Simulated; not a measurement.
# N2 (nitrogen) at BHLYP/STO-3G

What is the vertical ionisation energy of N2 (nitrogen) at BHLYP/STO-3G? 

The calculation is run with an electronic-structure code.

29 further runs of the same task are left out: 15 that didn't finish, 14 set aside as unsound or not needed.

**Experimental background.**

NIST CCCBDB quotes, for the gas: vertical ionisation energy 15.58 eV.

How close the calculation comes is told below.

**1. Starting point**

N2 has 2 atoms, charge 0, and is taken as a singlet. SMILES: `N#N`. Geometry: relaxed at PBE0-D4/def2-TZVP.

Bond lengths: N1–N2 1.090 Å.

**2. A single-point energy at BHLYP/STO-3G**

Contents of molecule.yaml:

```yaml
crystal:
  periodic: [false, false, false]
  atoms:
    - {symbol: N, position_ang: [0.465500, -0.150300, 0.239800]}
    - {symbol: N, position_ang: [-0.465500, 0.150300, -0.239800]}
basis:
  gaussian:
    orbitals: STO-3G
magnetization:
  spin_polarized: false
  initial_magnetization: 0
hamiltonian:
  xc: {name: BHLYP}
accuracy: high
```

Started as:

```bash
dft run molecule.yaml --threads 1 --pin off --max-ram 2610MiB --events-out events.jsonl --progress --plain --runs-dir runs
```

Standard output:

```text
Warning: RAYON_NUM_THREADS=1 ignored (pool sized by the plan → 1); use --threads N
Functional definition: BHLYP
  name "BHLYP"
  parameter a = 0.5
  exchange = (1 - a)*b88_x + a*exact_x
  correlation = lyp_c
150 factors; integrals over basis functions are off by at most 1.5e-8 eV
mean field evaluation 1: about -2938.4884 eV, gradient 3.2e0 eV
mean field evaluation 2: about -2938.5056 eV, gradient 2.1e-1 eV
mean field evaluation 4: about -2938.4804 eV, gradient 3.9e-1 eV
mean field evaluation 8: about -2938.4809 eV, gradient 1.7e-5 eV
mean field -2938.48087401 eV, -107.9871803460 hartree, gradient 2.9e-8 eV, S^2 0.000000; 0 other end points of the search recorded, 0 dependent functions left out
reference -2938.48088451 eV, -107.9871807320 hartree; 7, 7 occupied and 3, 3 virtual orbitals, 150 factors
Total energy: -2938.48088451 eV, -107.9871807320 hartree
```

Wall time 0.32 s (1 thread of Intel Xeon Platinum 8375C at 2.90GHz (Ice Lake), shared host).

**3. The doublet cation, same level**

Contents of molecule.yaml:

```yaml
crystal:
  periodic: [false, false, false]
  atoms:
    - {symbol: "N", position_ang: [0.465500, -0.150300, 0.239800]}
    - {symbol: N, position_ang: [-0.465500, 0.150300, -0.239800]}
basis:
  gaussian: {orbitals: STO-3G}
total_charge: 1
magnetization: {spin_polarized: true, initial_magnetization: 1}
hamiltonian: {xc: {name: BHLYP}}
accuracy: high
```

Started as:

```bash
dft run molecule.yaml --threads 1 --pin off --max-ram 2610MiB --events-out events.jsonl --progress --plain --runs-dir runs
```

Standard output:

```text
Warning: RAYON_NUM_THREADS=1 ignored (pool sized by the plan → 1); use --threads N
[... 5 set-up lines as earlier in the session ...]
150 factors; integrals over basis functions are off by at most 1.5e-8 eV
mean field evaluation 1: about -2923.2772 eV, gradient 3.5e0 eV
mean field evaluation 2: about -2923.3775 eV, gradient 7.7e-1 eV
mean field evaluation 4: about -2923.3594 eV, gradient 1.3e-1 eV
mean field evaluation 8: about -2923.3596 eV, gradient 4.1e-4 eV
mean field evaluation 16: about -2923.3596 eV, gradient 4.7e-8 eV
mean field -2923.35956171 eV, -107.4314823685 hartree, gradient 1.1e-9 eV, S^2 0.755066; 2 other end points of the search recorded, 0 dependent functions left out
reference -2923.35957246 eV, -107.4314827638 hartree; 7, 6 occupied and 3, 4 virtual orbitals, 150 factors
Total energy: -2923.35957246 eV, -107.4314827638 hartree
```

It took 0.48 s on 1 thread of Intel Xeon Platinum 8375C at 2.90GHz (Ice Lake), shared host.

**4. Results**

Level: BHLYP/STO-3G.

```
                                          quantity          value
                          singlet N2: total energy  -107.98718 Eh
                      doublet cation: total energy  -107.43148 Eh
                              doublet cation: ⟨S²⟩          0.755
vertical ionisation energy (to the doublet cation)      15.121 eV
```

What this shows: The vertical ionisation energy comes to 15.12 eV (349 kcal/mol). The measured vertical value is 15.58 eV (NIST CCCBDB): this level is 0.46 eV (2.9 %) too low. In a minimal basis such a difference can be off by several eV, whatever the method.
